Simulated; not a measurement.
In the unnamed program at the PBEsol level (PAW), Sn in the diamond structure (Fd-3m) relaxes to a = 6.541 Å. Sn has 4 nearest neighbours from 2.83 Å (tetrahedral).

Electronic character: metallic (no gap). Gap from PBEsol with spin–orbit coupling: none (metallic).

An equation-of-state fit gives a bulk modulus of 41.3 GPa. The relaxed-ion elastic constants in GPa are C11 = 61.7, C12 = 31.2, C44 = 26.7. The elastic constants imply a Debye temperature near 197 K. The highest mode at Γ lies at 181 cm⁻¹.

Measured, for comparison: gap (eV) 0.00 [temperature not stated; as given in arXiv:1807.05623] against 0.00 (0.00 with spin–orbit coupling); a (Å) 6.477 [static lattice; 0 K; as given in Daniel Mejia-Rodriguez, S. B. Trickey, Physical review. B. (2018), arXiv:1807.09216] against 6.541; B₀ (GPa) 42.8 [static lattice; 0 K; as given in Daniel Mejia-Rodriguez, S. B. Trickey, Physical review. B. (2018), arXiv:1807.09216] against 41.3. The calculation is for a static lattice.

This is a known low-temperature phase of the composition, computed here at zero pressure and temperature. The cell was relaxed with PBEsol under the symmetry of its start; its stability against distortions is not shown here. As this level gives no gap, shear constants depend on the k-mesh and smearing (Fermi–Dirac, 0.1 eV here). As this level gives no gap, phonon frequencies hold no LO–TO term and depend on the k-mesh and smearing (Fermi–Dirac, 0.1 eV here). Spin–orbit coupling is left out wherever it is not named.

Potentials: the earlier of the program's two PAW sets. The files were generated under PBE; for other functionals the program regenerates the frozen cores, and for LDA and PBEsol the local potential too.
